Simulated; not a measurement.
# The cluster Ba₂S₂− (doublet): a spread of methods and bases

How do the results and run time of the cluster Ba₂S₂− (doublet) respond when the settings are drawn wide?

The runs use an electronic-structure code, Gaussian basis; the settings change from run to run.

1 further run of the same task is left out (set aside as unsound or not needed).

### 1 The relaxed structure

The structure was relaxed beforehand with r2SCAN-D4/def2-SVPD. Ba takes a core potential in def2 sets; no spin-orbit term is included.

4 atoms, charge -1, spin multiplicity 2.

Atoms are counted from 1 here; the program's logs count them from 0.

Bond lengths: Ba1–S3 2.853 Å, Ba1–S4 2.852 Å, Ba2–S3 2.852 Å, Ba2–S4 2.853 Å. Angles: S3–Ba1–S4 89.7°, S3–Ba2–S4 89.7°, Ba1–S3–Ba2 90.3°, Ba1–S4–Ba2 90.3°.

### 2 LC-wPBE/def2-TZVPD

This run has charge 0, multiplicity 1, relativity set to none.

The input, in.yaml:

```yaml
crystal:
  periodic: [false, false, false]
  atoms:
    - {symbol: Ba, position_ang: [-0.404046, -1.369576, 1.432587]}
    - {symbol: Ba, position_ang: [0.404238, 1.369629, -1.432744]}
    - {symbol: S, position_ang: [1.382671, -1.230540, -0.786905]}
    - {symbol: S, position_ang: [-1.382853, 1.230487, 0.787052]}
basis:
  gaussian: {orbitals: def2-TZVPD}
hamiltonian: {xc: {name: LC-wPBE}, pseudopotentials: {relativity: none}}
```

Run with:

```
> dft run in.yaml --threads 2 --pin off --events-out ev --progress --plain --max-ram 4352MiB
```

The log of the run:

```text
Functional definition: LC-wPBE
  name "LC-wPBE"
  cite "Vydrov & Scuseria, J. Chem. Phys. 125, 234109 (2006) doi:10.1063/1.2409292"
  cite "Heyd & Scuseria, J. Chem. Phys. 120, 7274 (2004) doi:10.1063/1.1668634"
  cite "Ernzerhof & Perdew, J. Chem. Phys. 109, 3313 (1998) doi:10.1063/1.476928"
  cite "Perdew, Burke & Ernzerhof, Phys. Rev. Lett. 77, 3865 (1996) doi:10.1103/PhysRevLett.77.3865"
  parent pbe
  parameter omega = 0.4/bohr
  exchange = pbe_x_sr(omega) + exact_x_lr(omega)
  correlation = pbe_c
1160 factors; their error is unknown
404 factors; integrals over basis functions are off by at most 4.0e-5 eV
mean field evaluation 1: about -23051.6657 eV, gradient 4.6e1 eV
mean field evaluation 2: about -23053.6465 eV, gradient 4.5e1 eV
mean field evaluation 4: about -23058.8246 eV, gradient 9.2e-1 eV
mean field evaluation 8: about -23058.8493 eV, gradient 9.7e-2 eV
mean field evaluation 16: about -23058.8494 eV, gradient 1.3e-4 eV
mean field -23058.84944229 eV, -847.3970871546 hartree, gradient 1.9e-5 eV, S^2 0.000000; 0 other end points of the search recorded, 0 dependent functions left out
reference -23058.84944232 eV, -847.3970871556 hartree; 26, 26 occupied and 146, 146 virtual orbitals, 1160 factors
Total energy: -23058.84944232 eV, -847.3970871556 hartree
```

Wall time 4.9 s (2 threads of Intel Xeon Platinum 8259CL at 2.50GHz, shared host).

### 3 wB97/def2-TZVP

Options: charge -2, multiplicity 1, atoms shaken by 0.08 Å, the search for lower states set to light.

The input, in.yaml:

```yaml
crystal:
  periodic: [false, false, false]
  atoms:
    - {symbol: Ba, position_ang: [-0.369843, -1.383439, 1.546956]}
    - {symbol: Ba, position_ang: [0.447175, 1.321429, -1.412780]}
    - {symbol: S, position_ang: [1.344784, -1.399492, -0.760498]}
    - {symbol: S, position_ang: [-1.345978, 1.179360, 0.791502]}
basis:
  gaussian: {orbitals: def2-TZVP}
total_charge: -2
hamiltonian: {xc: {name: wB97}}
scf: {lower_state_search: light}
output: {forces: true}
```

Same command.

The log of the run, cut to the lines that bear on the results:

```text
Functional definition: wB97
  name "wB97"
  cite "Chai & Head-Gordon, J. Chem. Phys. 128, 084106 (2008) doi:10.1063/1.2834918"
  cite "Becke, J. Chem. Phys. 107, 8554 (1997) doi:10.1063/1.475007"
[...]
  # The coefficients of nought are those of the uniform gas.
[...]
      + integral(e_c_pw_opposite_spin*poly(b97_u_opposite, 1, cos1, cos2, cos3, cos4))
1096 factors; their error is unknown
352 factors; integrals over basis functions are off by at most 4.7e-5 eV
[...]
mean field -23061.27444485 eV, -847.4862043549 hartree, gradient 7.0e-5 eV, S^2 0.000000; 0 other end points of the search recorded, 0 dependent functions left out
[...]
reference -23061.27443415 eV, -847.4862039617 hartree; 27, 27 occupied and 127, 127 virtual orbitals, 1096 factors
Total energy: -23061.27443415 eV, -847.4862039617 hartree
Atom 0 at    -0.369843    -1.383439     1.546956 Å, force     0.141963     0.083800    -0.293731 eV/Å
Atom 1 at     0.447175     1.321429    -1.412780 Å, force     0.065560    -0.469515     0.188434 eV/Å
Atom 2 at     1.344784    -1.399492    -0.760498 Å, force    -0.162681     0.306655     0.060966 eV/Å
Atom 3 at    -1.345978     1.179360     0.791502 Å, force    -0.044842     0.079060     0.044332 eV/Å
Dipole moment:    -0.150306    -0.165565     0.186766 e Å
```

Wall time 17 s (2 threads of Intel Xeon Platinum 8259CL at 2.50GHz, shared host).

Largest force 0.510 eV/Å.

### 4 SVWN5/def2-SVP

Set apart from the defaults: multiplicity 4, density fitting with def2-universal-jkfit.

The input, in.yaml:

```yaml
crystal:
  periodic: [false, false, false]
  atoms:
    - {symbol: Ba, position_ang: [-0.404046, -1.369576, 1.432587]}
    - {symbol: Ba, position_ang: [0.404238, 1.369629, -1.432744]}
    - {symbol: S, position_ang: [1.382671, -1.230540, -0.786905]}
    - {symbol: S, position_ang: [-1.382853, 1.230487, 0.787052]}
basis:
  gaussian: {orbitals: def2-SVP, fitting: {mean_field: def2-universal-jkfit}}
total_charge: -1
magnetization: {spin_polarized: true, initial_magnetization: 3}
hamiltonian: {xc: {name: SVWN5}}
```

Launched as before.

The log of the run, cut to the lines that bear on the results:

```text
Functional definition: SVWN5
  name "SVWN5"
  cite "Dirac, Proc. Camb. Phil. Soc. 26, 376 (1930) doi:10.1017/S0305004100016108"
  cite "Slater, Phys. Rev. 81, 385 (1951) doi:10.1103/PhysRev.81.385"
  cite "Vosko, Wilk & Nusair, Can. J. Phys. 58, 1200 (1980) doi:10.1139/p80-159"
[...]
516 factors; integrals over basis functions are off by at most 2.8e-1 eV
[...]
mean field -22976.09523748 eV, -844.3559262205 hartree, gradient 2.5e-6 eV, S^2 3.751329; 12 other end points of the search recorded, 0 dependent functions left out
reference -22976.09527148 eV, -844.3559274700 hartree; 28, 25 occupied and 68, 71 virtual orbitals, 516 factors
Total energy: -22976.09527148 eV, -844.3559274700 hartree
```

Wall time 16 s (2 threads of Intel Xeon Platinum 8259CL at 2.50GHz, shared host).

⟨S²⟩ 3.751.

### 5 SPW92/def2-SVPD

This run has atoms shaken by 0.15 Å, the search for lower states set to off.

The input, in.yaml:

```yaml
crystal:
  periodic: [false, false, false]
  atoms:
    - {symbol: Ba, position_ang: [-0.302991, -1.390531, 1.421873]}
    - {symbol: Ba, position_ang: [0.351996, 1.323864, -1.705806]}
    - {symbol: S, position_ang: [1.292953, -1.072298, -0.945848]}
    - {symbol: S, position_ang: [-1.560842, 1.363660, 0.566150]}
basis:
  gaussian: {orbitals: def2-SVPD}
total_charge: -1
magnetization: {spin_polarized: true, initial_magnetization: 1}
hamiltonian: {xc: {name: SPW92}}
scf: {lower_state_search: off}
```

Launched as before.

The log of the run, cut to the lines that bear on the results:

```text
Functional definition: SPW92
  name "SPW92"
  cite "Dirac, Proc. Camb. Phil. Soc. 26, 376 (1930) doi:10.1017/S0305004100016108"
  cite "Slater, Phys. Rev. 81, 385 (1951) doi:10.1103/PhysRev.81.385"
  cite "Perdew & Wang, Phys. Rev. B 45, 13244 (1992) doi:10.1103/PhysRevB.45.13244"
[...]
1108 factors; their error is unknown
[...]
mean field -22977.94742719 eV, -844.4239929372 hartree, gradient 7.6e-6 eV, S^2 0.751243; 0 other end points of the search recorded, 0 dependent functions left out
reference -22977.94746546 eV, -844.4239943434 hartree; 27, 26 occupied and 93, 94 virtual orbitals, 1108 factors
Total energy: -22977.94746546 eV, -844.4239943434 hartree
Checks for a lower state left out: stability, starts, cluster_reference, orbital_swaps, neighbouring_geometries, increment
```

It took 2 s on 2 threads of Intel Xeon Platinum 8259CL at 2.50GHz, shared host.

⟨S²⟩ 0.751.

### 6 All runs side by side

```
             level  charge  multiplicity  geometry  functions  energy (eV)   time
LC-wPBE/def2-TZVPD       0             1   relaxed        172   -23058.849  4.9 s
    wB97/def2-TZVP      -2             1    shaken        154   -23061.274   17 s
    SVWN5/def2-SVP      -1             4   relaxed         96   -22976.095   16 s
   SPW92/def2-SVPD      -1             2    shaken        120   -22977.947    2 s
```

### 7 Results

| quantity | value |
| --- | --- |
| runs | 4 |
| quickest | SPW92/def2-SVPD, 2 s |
| slowest | wB97/def2-TZVP, 17 s |

What this shows: The runs differ in state or geometry as well as level, so their energies can't be set against each other. wB97/def2-TZVP took 8 times as long as SPW92/def2-SVPD. The jobs differ in tasks and options as well as level.
